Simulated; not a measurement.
Data:

GaCuSe2:
Space group I-42d (No. 122); a = b = 5.672 Å, c = 11.262 Å, α = β = γ = 90.00°

```
atom  site  symmetry       x       y       z
----  ----  --------  ------  ------  ------
Ga      4b      -4..  0.0000  0.0000  0.5000
Cu      4a      -4..  0.0000  0.0000  0.0000
Se      8d       .2.  0.2500  0.2562  0.3750
```
(The calculation used a cell of 8 atoms; values per cell refer to that cell.)

This is the PBE-relaxed structure.

All from PBE (plane waves, PAW), unless another level is named. Estimate the electronic character.

no gap, with almost no states at the Fermi level (zero-gap or semimetallic).

Next, the formation energy from the elements (no fitted shifts)?

-0.48 eV/atom.

The PBE relaxation kept the symmetry of its start. No spin polarisation was allowed. The measured gap is 1.67 eV (direct or pseudo-direct at Γ; temperature not stated; as given in Arghya Ghosh, Subrata Jana, Dimple Rani et al., Physical review. B. (2024), arXiv:2401.16805), which this level misses. The references are the lowest solids computed at this level, not always the standard phases. Spin–orbit coupling is left out wherever it is not named.

Potentials: the later of the program's two PAW sets.
